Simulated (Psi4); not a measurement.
# C4H8 (cis-2-butene): TPSS/6-31G(d) (spherical functions), part 2 of 2

Psi4 1.11. The steps go on from the part before.

### 3 The doublet cation: energy and forces at UTPSS/6-31G(d) (spherical functions)

Contents of calc.in:

```
memory 2200 mb

molecule molecule1 {
  1 2
  C     -1.021990     1.259800    -0.102080
  C     -0.674530     0.097590     0.764880
  C      0.275700    -0.810920     0.562050
  C      1.227960    -0.891580    -0.582400
  H     -2.064420     1.199680    -0.431230
  H     -0.924520     2.199130     0.451770
  H     -0.394570     1.329310    -0.990670
  H     -1.277230    -0.006670     1.664540
  H      0.382190    -1.593540     1.310170
  H      1.119850    -1.844880    -1.109860
  H      1.088360    -0.090460    -1.308280
  H      2.263210    -0.847470    -0.228900
  symmetry c1
  no_reorient
  no_com
}

set {
  basis                6-31G*
  reference            uks
  puream               true
  e_convergence        1e-09
  d_convergence        1e-08
  scf_type             pk
  dft_radial_points    99
  dft_spherical_points 590
  maxiter              100
}

e_tot, wfn = gradient('tpss', return_wfn=True)
oeprop(wfn, 'WIBERG_LOWDIN_INDICES', 'LOWDIN_CHARGES', 'QUADRUPOLE', title='TPSS')
```

On the command line:

```bash
$ psi4 calc.in calc.out -n 1
```

calc.out:

```text
Psi4 1.11 release

gradient() will perform analytic gradient computation.

   => Loading Basis Set <=

    Name: 6-31G*
    Role: ORBITAL
    Keyword: BASIS

         ---------------------------------------------------------
                                   SCF
                              UKS Reference
                        1 Threads,   2098 MiB Core
         ---------------------------------------------------------

  ==> Geometry <==

    Molecular point group: c1
    Full point group: C1

    Geometry (in Angstrom), charge = 1, multiplicity = 2:

       Center              X                  Y                   Z               Mass
    ------------   -----------------  -----------------  -----------------  -----------------
         C           -1.021990000000     1.259800000000    -0.102080000000    12.000000000000
         C           -0.674530000000     0.097590000000     0.764880000000    12.000000000000
         C            0.275700000000    -0.810920000000     0.562050000000    12.000000000000
[... 8 lines of this table left out ...]
         H            2.263210000000    -0.847470000000    -0.228900000000     1.007825032230

  Running in c1 symmetry.

  Rotational constants: A =      0.52700  B =      0.17169  C =      0.13598 [cm^-1]
  Rotational constants: A =  15798.92016  B =   5147.17308  C =   4076.63605 [MHz]
  Nuclear repulsion =  117.996749127981744

  Charge       = 1
  Multiplicity = 2
  Electrons    = 31
  Nalpha       = 16
  Nbeta        = 15

  ==> Algorithm <==

  SCF Algorithm Type is PK.
  DIIS enabled.
  MOM disabled.
  Fractional occupation disabled.
  Guess Type is SAD.
  Energy threshold   = 1.00e-09
  Density threshold  = 1.00e-08
  Integral threshold = 1.00e-12

  ==> Primary Basis <==

  Basis Set: 6-31G*
    Blend: 6-31G*
    Number of shells: 40
    Number of basis functions: 72
    Number of Cartesian functions: 76
    Spherical Harmonics?: true
    Max angular momentum: 2

  ==> DFT Potential <==

   => LibXC <=

    Version 7.1.2

   => Composite Functional: TPSS <=

    TPSS Meta-GGA XC Functional

    Deriv               =              1
    GGA                 =           TRUE
    Meta                =           TRUE

    Exchange Hybrid     =          FALSE
    MP2 Hybrid          =          FALSE

   => Exchange Functionals <=

    1.0000   XC_MGGA_X_TPSS

   => Correlation Functionals <=

    1.0000   XC_MGGA_C_TPSS

   => LibXC Density Thresholds  <==

    XC_MGGA_C_TPSS:  1.00E-15
    XC_MGGA_X_TPSS:  1.00E-15

   => Molecular Quadrature <=

    Radial Scheme          =       TREUTLER
    Pruning Scheme         =           NONE
    Nuclear Scheme         =       TREUTLER

    Blocking Scheme        =         OCTREE
    BS radius alpha        =              1
    Pruning alpha          =              1
    Radial Points          =             99
    Spherical Points       =            590
    Total Points           =         655362
    Total Blocks           =           4655
    Max Points             =            256
    Max Functions          =             72
    Weights Tolerance      =       1.00E-15

  ==> Integral Setup <==

  Using in-core PK algorithm.
   Calculation information:
      Number of atoms:                  12
      Number of AO shells:              40
      Number of primitives:             92
      Number of atomic orbitals:        76
      Number of basis functions:        72

      Integral cutoff                 1.00e-12
      Number of threads:                 1

  Performing in-core PK
  Using 6909012 doubles for integral storage.
  We computed 324461 shell quartets total.
  Whereas there are 336610 unique shell quartets.

  ==> DiskJK: Disk-Based J/K Matrices <==

    J tasked:                  Yes
    K tasked:                   No
    wK tasked:                  No
    Memory [MiB]:              205
    Schwarz Cutoff:          1E-12

  Cached 33.3% of DFT collocation blocks in 0.977 [GiB].

  Minimum eigenvalue in the overlap matrix is 3.3424303480E-03.
  Reciprocal condition number of the overlap matrix is 6.5534356486E-04.
    Using symmetric orthogonalization.

  ==> Pre-Iterations <==

  SCF Guess: Superposition of Atomic Densities via on-the-fly atomic UHF (no occupation information).

   -------------------------
    Irrep   Nso     Nmo
   -------------------------
     A         72      72
   -------------------------
    Total      72      72
   -------------------------

  ==> Iterations <==

                        Total Energy        Delta E     RMS |[F,P]|

   @UKS iter SAD:  -156.61021084498032   -1.56610e+02   0.00000e+00
   @UKS iter   1:  -156.66866431705691   -5.84535e-02   9.60340e-03 ADIIS/DIIS
   @UKS iter   2:  -156.58099677854219    8.76675e-02   1.06786e-02 ADIIS/DIIS
   @UKS iter   3:  -156.92016615535400   -3.39169e-01   7.46959e-04 ADIIS/DIIS
   @UKS iter   4:  -156.92110375336358   -9.37598e-04   4.20735e-04 ADIIS/DIIS
   @UKS iter   5:  -156.92160611801577   -5.02365e-04   1.51955e-04 ADIIS/DIIS
   @UKS iter   6:  -156.92167683949043   -7.07215e-05   1.13859e-05 DIIS
   @UKS iter   7:  -156.92167747067890   -6.31188e-07   4.89340e-06 DIIS
   @UKS iter   8:  -156.92167758566822   -1.14989e-07   1.17574e-06 DIIS
   @UKS iter   9:  -156.92167759195976   -6.29154e-09   1.95547e-07 DIIS
   @UKS iter  10:  -156.92167759211313   -1.53364e-10   4.66359e-08 DIIS
   @UKS iter  11:  -156.92167759212171   -8.58336e-12   3.47550e-08 DIIS
   @UKS iter  12:  -156.92167759212464   -2.92744e-12   1.49595e-08 DIIS
   @UKS iter  13:  -156.92167759212552   -8.81073e-13   3.15590e-09 DIIS
  Energy and wave function converged.

  ==> Post-Iterations <==

[... 5 lines left out ...]
   @Spin Contamination Metric:   2.559915743E-03
   @S^2 Expected:                7.500000000E-01
   @S^2 Observed:                7.525599157E-01
   @S   Expected:                5.000000000E-01
   @S   Observed:                5.000000000E-01
[... 37 lines left out ...]
    Final Occupation by Irrep:
[... 6 lines left out ...]
  @UKS Final Energy:  -156.92167759212552
[... 3 lines left out ...]
    Nuclear Repulsion Energy =            117.9967491279817438
    One-Electron Energy =                -435.3824237080919488
    Two-Electron Energy =                 184.9092815877502858
    DFT Exchange-Correlation Energy =     -24.4452845997655857
    Empirical Dispersion Energy =           0.0000000000000000
    VV10 Nonlocal Energy =                  0.0000000000000000
    Total Energy =                       -156.9216775921255191
[... 23 lines left out ...]
 Dipole X            :          1.6746395           -1.8222440           -0.1476045
 Dipole Y            :          2.9971359           -3.2608358           -0.2636999
 Dipole Z            :         -5.5806463            6.0702538            0.4896075
[... 91 lines left out ...]
    Weights Tolerance      =       1.00E-15
[... 1 line left out ...]
  -Total Gradient:
     Atom            X                  Y                   Z
    ------   -----------------  -----------------  -----------------
       1       -0.017093342931     0.015410606465     0.004480818868
       2        0.073980064364    -0.077698698662    -0.007860607096
       3       -0.079030916288     0.068640796890     0.024811687084
[... 8 lines of this table left out ...]
      12       -0.006543504448     0.004931543685    -0.005091466030

	total time  =         14 seconds =       0.23 minutes

Properties will be evaluated at   0.000000,   0.000000,   0.000000 [a0]

Properties computed using the TPSS density matrix

 Multipole Moments:

 ------------------------------------------------------------------------------------
     Multipole            Electronic (a.u.)      Nuclear  (a.u.)        Total (a.u.)
 ------------------------------------------------------------------------------------

 L = 1.  Multiply by 2.5417464519 to convert [e a0] to [Debye]
 Dipole X            :          1.6746395           -1.8222440           -0.1476045
 Dipole Y            :          2.9971359           -3.2608358           -0.2636999
 Dipole Z            :         -5.5806463            6.0702538            0.4896075
 Magnitude           :                                                    0.5753610

 L = 2.  Multiply by 1.3450342976 to convert [e a0^2] to [Debye ang]
 Quadrupole XX       :       -130.5972413          118.2395725          -12.3576687
 Quadrupole XY       :         88.2331323          -91.9463593           -3.7132270
 Quadrupole XZ       :         33.3385856          -34.9161309           -1.5775454
[... 5 lines of this table left out ...]
 Traceless ZZ        :         38.3723596          -39.7595670           -1.3872075

 ------------------------------------------------------------------------------------
  Lowdin Charges: (a.u.)
   Center  Symbol    Alpha    Beta     Spin     Total
       1     C     3.18840  3.16575  0.02265 -0.35415
       2     C     3.16782  2.75615  0.41167  0.07602
       3     C     3.16782  2.75616  0.41166  0.07602
[... 8 lines of this table left out ...]
      12     H     0.41363  0.37450  0.03913  0.21187

  Total alpha = 16.00000, Total beta = 15.00000, Total charge =  1.00000

  Wiberg Bond Indices using Orthogonal Lowdin Orbitals:

  Total Bond Index:
  Irrep: 1 Size: 12 x 12

                 1                   2                   3                   4                   5

    1     0.00000000000000     1.23075594025103     0.08263008509679     0.01614026246709     0.86540291922205
    2     1.23075594025103     0.00000000000000     1.58761749701812     0.08262934606513     0.06046855767546
    3     0.08263008509679     1.58761749701812     0.00000000000000     1.23076962783685     0.01811709720114
[... 8 lines of this table left out ...]
   12     0.00271213227655     0.01809420294069     0.06039444484575     0.86554676691272     0.00132463561544

                 6                   7                   8                   9                  10

    1     0.86563707548104     0.92762924526547     0.02361972936783     0.01534682166412     0.00271484941895
    2     0.06034897254818     0.02425493994791     0.88100381152193     0.04149088517962     0.01810293824269
    3     0.01807821605381     0.00473550191537     0.04149144420674     0.88100228494992     0.06042852448386
[... 8 lines of this table left out ...]
   12     0.00135170688368     0.00017222521787     0.00014104619245     0.00132787082905     0.01167418540513

                11                  12

    1     0.00524678647569     0.00271213227655
    2     0.00473509749528     0.01809420294069
    3     0.02425449897991     0.06039444484575
[... 8 lines of this table left out ...]
   12     0.00762016572882     0.00000000000000

  Alpha Contribution:
  Irrep: 1 Size: 12 x 12

                 1                   2                   3                   4                   5

    1     0.00000000000000     0.57281305798625     0.03990738900239     0.00648279383252     0.45701745358340
    2     0.57281305798625     0.00000000000000     1.00461795782913     0.03990706755819     0.01443475197227
    3     0.03990738900239     1.00461795782913     0.00000000000000     0.57281882132544     0.01312415687786
[... 8 lines of this table left out ...]
   12     0.00053362506304     0.01309841511024     0.01443774147298     0.45703800296568     0.00036949404100

                 6                   7                   8                   9                  10

    1     0.45704287842513     0.46372123349059     0.01171811294350     0.00791852947439     0.00053324847914
    2     0.01443978654472     0.01217058010627     0.43809592837300     0.02075098848219     0.01311248142363
    3     0.01308530602704     0.00236336999152     0.02075126135424     0.43809524150676     0.01443812804812
[... 8 lines of this table left out ...]
   12     0.00033768086278     0.00008584613613     0.00007848075349     0.00065328496695     0.00379214688673

                11                  12

    1     0.00262303659107     0.00053362506304
    2     0.00236315542882     0.01309841511024
    3     0.01217043482824     0.01443774147298
[... 8 lines of this table left out ...]
   12     0.00378465433728     0.00000000000000

  Beta Contribution:
  Irrep: 1 Size: 12 x 12

                 1                   2                   3                   4                   5

    1     0.00000000000000     0.65794288226478     0.04272269609440     0.00965746863457     0.40838546563865
    2     0.65794288226478     0.00000000000000     0.58299953918899     0.04272227850694     0.04603380570318
    3     0.04272269609440     0.58299953918899     0.00000000000000     0.65795080651142     0.00499294032328
[... 8 lines of this table left out ...]
   12     0.00217850721351     0.00499578783046     0.04595670337278     0.40850876394704     0.00095514157444

                 6                   7                   8                   9                  10

    1     0.40859419705591     0.46390801177487     0.01190161642433     0.00742829218973     0.00218160093981
    2     0.04590918600346     0.01208435984164     0.44290788314893     0.02073989669743     0.00499045681906
    3     0.00499291002676     0.00237213192385     0.02074018285250     0.44290704344316     0.04599039643574
[... 8 lines of this table left out ...]
   12     0.00101402602090     0.00008637908174     0.00006256543895     0.00067458586210     0.00788203851840

                11                  12

    1     0.00262374988461     0.00217850721351
    2     0.00237194206646     0.00499578783046
    3     0.01208406415167     0.04595670337278
[... 8 lines of this table left out ...]
   12     0.00383551139154     0.00000000000000

  Atomic Valences:

 #  #
 Irrep: 1
      1:    4.037835846986593
      2:    4.009502188886033
      3:    4.009519222588263
      4:    4.037842963030124
      5:    0.970317693194914
      6:    0.970389140878087
      7:    0.995763581304760
      8:    0.981126181035555
      9:    0.981126770967709
     10:    0.970344284997882
     11:    0.995760934257005
     12:    0.970359382848152

    Psi4 run time: 0:02:19.19
```

Run time: 2.4 min. Hardware: 1 thread of Intel Xeon Platinum 8259CL at 2.50GHz (Skylake/Cascade Lake), shared host; peak memory 1.3 GiB.

### 4 Summary of results

The summary covers parts 1 to 2.

At TPSS/6-31G* (spherical functions):

| quantity | value |
| --- | --- |
| singlet C4H8: total energy | -157.24639 Eh |
| singlet C4H8: dipole moment | 0.18 D |
| singlet C4H8: HOMO energy | -5.53 eV |
| singlet C4H8: LUMO energy | 0.37 eV |
| singlet C4H8: HOMO–LUMO gap | 5.90 eV |
| doublet cation: total energy | -156.92168 Eh |
| doublet cation: HOMO energy (highest over α and β) | -13.48 eV |
| doublet cation: LUMO energy (lowest over α and β) | -12.05 eV |
| doublet cation: ⟨S²⟩ | 0.753 |
| doublet cation: largest force on an atom | 5.532 eV/Å |
| vertical ionisation energy (to the doublet cation) | 8.836 eV |

What this shows: The vertical ionisation energy comes to 8.84 eV (853 kJ/mol). −ε(HOMO) before ionisation, 5.53 eV, is 3.30 eV below this ionisation energy. At TPSS/6-31G*: Experiment gives 0.26 D for the dipole moment (NIST CCCBDB), so the computed value is 0.08 D (32 %) too low.
